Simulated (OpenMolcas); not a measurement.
# H2O (water): a chain of runs

Aim: a single-point energy (UHF/3-21G), then the energy (CASSCF(2,2)/3-21G), then a single-point energy (CASPT2(2,2)/3-21G), then the energy (NEVPT2(2,2)/3-21G), then a single-point energy (MRCI(2,2)/3-21G) of H2O (water). 

The results are computed with OpenMolcas 26.06.

**What is known from experiment.**

The water molecule has been measured as vapour, isolated in solid neon, and enclosed singly in $\mathrm{C_{60}}$, where the cage alters its properties.

Infrared absorption of solid $\mathrm{H_2O@C_{60}}$ at 5 K puts the bending fundamental $\nu_2$ at $1569.2\ \mathrm{cm^{-1}}$ for ortho and $1571.0\ \mathrm{cm^{-1}}$ for para water, and the symmetric stretch $\nu_1$ at $3573.2$ and $3573.7\ \mathrm{cm^{-1}}$ respectively [2]. The antisymmetric stretch $\nu_3$, an average of two rovibrational lines, is $3659.6\ \mathrm{cm^{-1}}$ [2]. Combination bands lie at $5205.2$ ($\nu_2+\nu_3$), $6716.6$ ($2\nu_2+\nu_3$, 10 K) and $7065.8\ \mathrm{cm^{-1}}$ ($\nu_1+\nu_3$) [2]. The overtones $2\nu_2$, $3105.5\ \mathrm{cm^{-1}}$ at 10 K, and $2\nu_1$, $7027.0\ \mathrm{cm^{-1}}$, are estimates from para lines less their rotational energy [2]. Relative to free water, the cage lowers the bend and its overtone by 1.6% and the other frequencies by about 2.4% [2]. In solid neon at 6.5 K, a water band in the bending region appears at $1595.9\ \mathrm{cm^{-1}}$ [3]. Anharmonicity places the fundamentals of free water below its harmonic wavenumbers, by roughly $180\ \mathrm{cm^{-1}}$ for the stretches and $50\ \mathrm{cm^{-1}}$ for the bend, and the cage shift is additional.

The caged molecule also absorbs at $110\ \mathrm{cm^{-1}}$ through quantised motion of its centre of mass [2]. Fitted ground-state rotational constants, which absorb translation–rotation coupling, are $A=24.15\pm0.17$, $B=15.3\pm0.8$ and $C=8.48\pm0.07\ \mathrm{cm^{-1}}$ [2]. The dipole moment is $0.50\pm0.05$ D from infrared intensities, against $0.51\pm0.05$ D from earlier dielectric measurements [2]. Both are about a quarter of the free-molecule value, a reduction ascribed to the opposing dipole induced in the cage [2].

For $\mathrm{H_2{}^{17}O}$ vapour at 0.1–0.3 Pa, Lamb-dip spectroscopy gives $216698971.73\pm0.02$ MHz for the $1_{11}\leftarrow0_{00}$ line of the $(200)\leftarrow(000)$ overtone, with hyperfine structure removed [4]. This is a single rovibrational line, not the band origin. The $^{17}\mathrm{O}$ quadrupole coupling constants in the excited (200) state are $\chi_{aa}=-8.86\pm0.09$ and $\chi_{bb}=-1.86\pm0.14$ MHz, with $3\sigma$ uncertainties [4].

Electron impact gives an appearance energy of $12.6\pm0.5$ eV for $\mathrm{H_2O^+}$, measured on residual water from a copper carboxylate sample [5]. Emission from excited $\mathrm{H_2O^+}$ in high bending levels begins at $15.8\pm0.3$ eV, compared with an earlier $15.0\pm0.5$ eV [1]; these are not lowest ionisation energies.

Dissociation to $\mathrm{OH}(A\,^2\Sigma^+)$ has an emission threshold of $9.4\pm0.3$ eV, just above the thermochemical minimum, while an earlier measurement gave $9.0\pm0.3$ eV [1]. The two agree within their uncertainties. Balmer-$\alpha$ emission from the hydrogen fragment starts at $17.74\pm0.3$ eV, and emission from $\mathrm{OH^+}(A\,^3\Pi)$ at about $23.0\pm0.3$ eV [1]. The latter exceeds its thermochemical minimum by more than 1 eV, so it is better read as an onset of detectable emission than as a reaction energy.

Sources

[1] "Diagnostics of collisions between electrons and water molecules in near-ultraviolet and visible wavelengths" (2019, arXiv:1909.08878)
[2] "Infrared spectroscopy of endohedral water in C$_{60}$" (2021, arXiv:2102.06389)
[3] "Separate silicate and carbonaceous solids formed from mixed atomic and molecular species diffusing in neon ice" (2020, arXiv:2002.10728)
[4] "Hyperfine-Resolved Near-Infrared Spectra of H217O" (2021, doi:10.1021/acs.jpca.1c05681)
[5] "Electron interaction with copper(II) carboxylate compounds" (2018, doi:10.3762/bjnano.9.38)

This is context; the session makes no direct comparison.

### Step 1. The molecule

H2O: 3 atoms, total charge 0, spin state singlet. As SMILES, `O`. The O1–H2 distance was set to 1.439 Å, away from the relaxed value. At this shape the atoms don't form one bonded unit as the SMILES string has it.

Bond lengths: O1–H3 0.960 Å. A long bond or contact: O1–H2 1.439 Å.

### Step 2. A single-point energy at UHF/3-21G (run 1)

Input file step1.input:

```
>>> EXPORT MOLCAS_PRINT=2

&gateway
  baslib
  $CurrDir
  basisset
  O.3-21G....
  O1 -0.687267 0.026115 -0.368531 angstrom
  End of Basis
  basisset
  H.3-21G....
  H2 0.466500 0.548400 0.315300 angstrom
  H3 -0.548367 -0.922685 -0.402631 angstrom
  End of Basis

&seward

&scf
  uhf
  scramble
  0.25
  prorbitals
  1 1
```

The basis set 3-21G is read from a file made from the Basis Set Exchange's data (not shown).

On the command line:

```console
export MOLCAS_MEM=1860
pymolcas step1.input > step1.log
```

The log of the run:

```text
--- Start Module: gateway ---
[...]
--- Stop Module: gateway /rc=_RC_ALL_IS_WELL_ ---
--- Start Module: seward ---
[...]
      Basis functions           13
--- Stop Module: seward /rc=_RC_ALL_IS_WELL_ ---
--- Start Module: scf ---
[...]
       Convergence after  28 Iterations
[...]
::    Total SCF energy                                -75.5000649110
[...]
      Total spin, S                                     0.2693546917
[...]
      Total electronic charge=   10.000000
      Total            charge=   -0.000000
[...]
      Dipole Moment (debye):
      Origin of the operator (angstrom)=   -0.6149    0.0022   -0.3322
                   X=  1.2348E+00               Y= -1.5422E+00               Z=  4.9005E-01           Total=  2.0355E+00
      Quadrupole Moment (debye*angstrom):
[...]
--- Stop Module: scf /rc=_RC_ALL_IS_WELL_ ---
[...]
```

Wall time 2 s (1 thread of Arm Neoverse V1, shared host); peak memory 0.37 GiB.

### Step 3. The energy at CASSCF(2,2)/3-21G (run 2)

Input file step2.input:

```
>>> EXPORT MOLCAS_PRINT=2

&GATEWAY
 BasLib
 $CurrDir
 BasisSet
 O.3-21G....
 O1 -0.687267 0.026115 -0.368531 angstrom
 End of Basis
 BasisSet
 H.3-21G....
 H2 0.466500 0.548400 0.315300 angstrom
 H3 -0.548367 -0.922685 -0.402631 angstrom
 End of Basis

&SEWARD

&RASSCF
 FileOrb
 $CurrDir/step1.UnaOrb
 Spin
 1
 Nactel
 2 0 0
 Inactive
 4
 Ras2
 2
 OrbListing
 Nothing
 OrbAppear
 Compact
```

The basis set 3-21G is read from a file made from the Basis Set Exchange's data (not shown).

On the command line:

```console
export MOLCAS_MEM=1860
pymolcas step2.input > step2.log
```

The log of the run:

```text
--- Start Module: gateway ---
[...]
--- Stop Module: gateway /rc=_RC_ALL_IS_WELL_ ---
--- Start Module: seward ---
[...]
      Basis functions           13
--- Stop Module: seward /rc=_RC_ALL_IS_WELL_ ---
--- Start Module: rasscf ---
[...]
      Number of active orbitals                  2
[...]
      Spin quantum number                      0.0
[...]
      Active orbitals                            2
[...]
      Number of CSFs                             3
[...]
      Number of root(s) required                 1
[...]
      Convergence after 10 iterations
[...]
      printout of CI-coefficients larger than  0.05 for root  1
      energy=     -75.546172
      conf/sym  11     Coeff  Weight
             1  20   0.96666 0.93442
             3  02  -0.25608 0.06558
      Natural orbitals and occupation numbers for root  1
      sym 1:   1.868846   0.131154
      ************************************************************************************************************************
      *                                                    Final results                                                     *
[...]
::    RASSCF root number  1 Total energy:    -75.54617208
[...]
      Total electronic charge=   10.000000
      Total            charge=   -0.000000
[...]
      Dipole Moment (debye):
      Origin of the operator (angstrom)=   -0.6149    0.0022   -0.3322
                   X=  1.2428E+00               Y= -1.5425E+00               Z=  4.9433E-01           Total=  2.0416E+00
      Quadrupole Moment (debye*angstrom):
[...]
--- Stop Module: rasscf /rc=_RC_ALL_IS_WELL_ ---
[...]
```

Wall time 1.6 s (1 thread of Arm Neoverse V1, shared host); peak memory 0.37 GiB.

### Step 4. The energy at CASPT2(2,2)/3-21G (run 3)

Input file step3.inp:

```
&GATEWAY
  BASLIB=$CurrDir
  BASISSET
  O.3-21G....
  O1 -0.687267 0.026115 -0.368531 angstrom
  End of Basis
  BASISSET
  H.3-21G....
  H2 0.466500 0.548400 0.315300 angstrom
  H3 -0.548367 -0.922685 -0.402631 angstrom
  End of Basis

&SEWARD

&RASSCF
  FILEORB=$CurrDir/step2.RasOrb
  SPIN=1
  NACTEL=2 0 0
  INACTIVE=4
  RAS2=2
  ORBLISTING=Nothing
  ORBAPPEAR=Compact

&CASPT2
  IMAGINARY=0.1
  FROZEN=1
```

The basis set 3-21G is read from a file made from the Basis Set Exchange's data (not shown).

On the command line:

```console
export MOLCAS_MEM=1860
pymolcas step3.inp > step3.log
```

The log of the run:

```text
--- Start Module: gateway ---
[...]
--- Stop Module: gateway /rc=_RC_ALL_IS_WELL_ ---
[...]
      Basis functions           13
[...]
--- Start Module: rasscf ---
[...]
      Number of active orbitals                  2
[...]
      Spin quantum number                      0.0
[...]
      Active orbitals                            2
[...]
      Number of CSFs                             3
[...]
      Number of root(s) required                 1
[...]
      Convergence after  4 iterations
[...]
      printout of CI-coefficients larger than  0.05 for root  1
      energy=     -75.546172
      conf/sym  11     Coeff  Weight
             1  20   0.96666 0.93442
             3  02  -0.25608 0.06558
      Natural orbitals and occupation numbers for root  1
      sym 1:   1.868847   0.131153
      ************************************************************************************************************************
      *                                                    Final results                                                     *
[...]
::    RASSCF root number  1 Total energy:    -75.54617208
[...]
      Total electronic charge=   10.000000
      Total            charge=   -0.000000
[...]
      Dipole Moment (debye):
      Origin of the operator (angstrom)=   -0.6149    0.0022   -0.3322
                   X=  1.2428E+00               Y= -1.5425E+00               Z=  4.9433E-01           Total=  2.0416E+00
      Quadrupole Moment (debye*angstrom):
[...]
--- Stop Module: rasscf /rc=_RC_ALL_IS_WELL_ ---
--- Start Module: caspt2 ---
[...]
 ###    WARNING: User changed nr of frozen orbitals.                         ###
 ###############################################################################
[...]
      E2 (Variational):          -0.0972395162
      Total energy:             -75.6434115958
[...]
      Reference weight:           0.97601
[...]
::    CASPT2 Root  1     Total energy:    -75.64341160
[...]
--- Stop Module: caspt2 /rc=_RC_ALL_IS_WELL_ ---
[...]
```

Wall time 1.6 s (1 thread of Arm Neoverse V1, shared host); peak memory 0.37 GiB.

### Step 5. The energy at NEVPT2(2,2)/3-21G (run 4)

Input file step4.inp:

```
&GATEWAY
  BasLib=$CurrDir
  BasisSet
  O.3-21G....
  O1 -0.687267 0.026115 -0.368531 angstrom
  End of Basis
  BasisSet
  H.3-21G....
  H2 0.466500 0.548400 0.315300 angstrom
  H3 -0.548367 -0.922685 -0.402631 angstrom
  End of Basis

&SEWARD

&RASSCF
  FileOrb=$CurrDir/step2.RasOrb
  Spin=1
  Nactel=2 0 0
  Inactive=4
  Ras2=2
  OrbListing=Nothing
  OrbAppear=Compact

&CASPT2
  SC-NEVPT2
  Frozen=1
```

The basis set 3-21G is read from a file made from the Basis Set Exchange's data (not shown).

On the command line:

```console
export MOLCAS_MEM=1860
pymolcas step4.inp > step4.log
```

The log of the run:

```text
--- Start Module: gateway ---
[...]
--- Stop Module: gateway /rc=_RC_ALL_IS_WELL_ ---
[...]
      Basis functions           13
[...]
--- Start Module: rasscf ---
[...]
      Number of active orbitals                  2
[...]
      Spin quantum number                      0.0
[...]
      Active orbitals                            2
[...]
      Number of CSFs                             3
[...]
      Number of root(s) required                 1
[...]
      Convergence after  4 iterations
[...]
      printout of CI-coefficients larger than  0.05 for root  1
      energy=     -75.546172
      conf/sym  11     Coeff  Weight
             1  20   0.96666 0.93442
             3  02  -0.25608 0.06558
      Natural orbitals and occupation numbers for root  1
      sym 1:   1.868847   0.131153
      ************************************************************************************************************************
      *                                                    Final results                                                     *
[...]
::    RASSCF root number  1 Total energy:    -75.54617208
[...]
      Total electronic charge=   10.000000
      Total            charge=   -0.000000
[...]
      Dipole Moment (debye):
      Origin of the operator (angstrom)=   -0.6149    0.0022   -0.3322
                   X=  1.2428E+00               Y= -1.5425E+00               Z=  4.9433E-01           Total=  2.0416E+00
      Quadrupole Moment (debye*angstrom):
[...]
--- Stop Module: rasscf /rc=_RC_ALL_IS_WELL_ ---
--- Start Module: caspt2 ---
[...]
 ###    WARNING: User changed nr of frozen orbitals.                         ###
 ###############################################################################
[...]
      E2 (Variational):          -0.0984891792
[...]
      E2 (Variational):          -0.0984376438
      Total energy:             -75.6446097233
[...]
      Reference weight:           0.97515
[...]
::    SC-NEVPT2 Root  1     Total energy:    -75.64460972
[...]
--- Stop Module: caspt2 /rc=_RC_ALL_IS_WELL_ ---
[...]
```

Wall time 1.6 s (1 thread of Arm Neoverse V1, shared host); peak memory 0.37 GiB.

### Step 6. The energy at MRCI(2,2)/3-21G (run 5)

Input file step5.input:

```
>>> EXPORT MOLCAS_PRINT=2
&GATEWAY
BasLib
$CurrDir
BasisSet
O.3-21G....
O1 -0.687267 0.026115 -0.368531 angstrom
End of Basis
BasisSet
H.3-21G....
H2 0.466500 0.548400 0.315300 angstrom
H3 -0.548367 -0.922685 -0.402631 angstrom
End of Basis
&SEWARD
&RASSCF
FileOrb
$CurrDir/step2.RasOrb
Spin
1
Nactel
2 0 0
Inactive
4
Ras2
2
OrbListing
Nothing
OrbAppear
Compact
&MOTRA
LumOrb
Frozen
1
&GUGA
Electrons
8
Spin
1
Inactive
3
Active
2
CIAll
1
&MRCI
SDCI
```

The basis set 3-21G is read from a file made from the Basis Set Exchange's data (not shown).

On the command line:

```console
export MOLCAS_MEM=1860
pymolcas step5.input > step5.log
```

The log of the run:

```text
--- Start Module: gateway ---
[...]
--- Stop Module: gateway /rc=_RC_ALL_IS_WELL_ ---
[...]
      Basis functions           13
[...]
      Number of active orbitals                  2
[...]
      Spin quantum number                      0.0
[...]
      Active orbitals                            2
[...]
      Number of CSFs                             3
[...]
      Number of root(s) required                 1
[...]
      Convergence after  4 iterations
[...]
      printout of CI-coefficients larger than  0.05 for root  1
      energy=     -75.546172
      conf/sym  11     Coeff  Weight
             1  20   0.96666 0.93442
             3  02  -0.25608 0.06558
      Natural orbitals and occupation numbers for root  1
      sym 1:   1.868847   0.131153
      ************************************************************************************************************************
      *                                                    Final results                                                     *
[...]
::    RASSCF root number  1 Total energy:    -75.54617208
[...]
      Dipole Moment (debye):
      Origin of the operator (angstrom)=   -0.6149    0.0022   -0.3322
                   X=  1.2428E+00               Y= -1.5425E+00               Z=  4.9433E-01           Total=  2.0416E+00
      Quadrupole Moment (debye*angstrom):
[...]
      *** WARNING: Default frozen orbitals is overwritten by user input.
      *** Default values:   1
[...]
--- Start Module: guga ---
[...]
--- Stop Module: guga /rc=_RC_ALL_IS_WELL_ ---
--- Start Module: mrci ---
[...]
       (But an ACPF correction will be computed)
       USE THE DEFAULT ACPF G-VALUE GFAC=  0.25000000000000000
[...]
                      CI ENERGY:   -75.64833254
[...]
                ACPF CORRECTION:    -0.00224297
[...]
      Total electronic charge=   10.000000
      Total            charge=   -0.000000
[...]
     ACPF CORRECTION:     -0.00224297
[...]
  CI State   1     Total energy:    -75.64833254     QDav:     -0.00301267     QACPF:     -0.00224297
[...]
--- Stop Module: mrci /rc=_RC_ALL_IS_WELL_ ---
[...]
```

Wall time 1.7 s (1 thread of Arm Neoverse V1, shared host); peak memory 0.37 GiB.

### Step 7. What came out

| quantity | value |
| --- | --- |
| run 1, UHF/3-21G: total energy | -75.50006 Eh |
| run 1, UHF/3-21G: dipole moment | 2.04 D |
| run 1, UHF/3-21G: HOMO energy | -12.64 eV |
| run 1, UHF/3-21G: LUMO energy | 4.25 eV |
| run 1, UHF/3-21G: HOMO–LUMO gap | 16.89 eV |
| run 1, UHF/3-21G: ⟨S²⟩ | 0.342 |
| run 2, CASSCF(2,2)/3-21G: total energy | -75.54617 Eh |
| run 2, CASSCF(2,2)/3-21G: dipole moment (CASSCF density) | 2.04 D |
| run 3, CASPT2(2,2)/3-21G: total energy | -75.64341 Eh |
| run 3, CASPT2(2,2)/3-21G: dipole moment (CASSCF density) | 2.04 D |
| run 4, NEVPT2(2,2)/3-21G: total energy | -75.64461 Eh |
| run 4, NEVPT2(2,2)/3-21G: dipole moment (CASSCF density) | 2.04 D |
| run 5, MRCI(2,2)/3-21G: total energy | -75.64833 Eh |
| run 5, MRCI(2,2)/3-21G: dipole moment (CASSCF density) | 2.04 D |

What this shows: ⟨S²⟩ (run 1, UHF/3-21G) is 0.34 where a pure singlet has 0.00: the reference is spin-contaminated. Mulliken charges (run 1, UHF/3-21G) run from -0.51 on O1 to +0.38 on H3. Mulliken charges (run 2, CASSCF(2,2)/3-21G) run from -0.50 on O1 to +0.38 on H3.
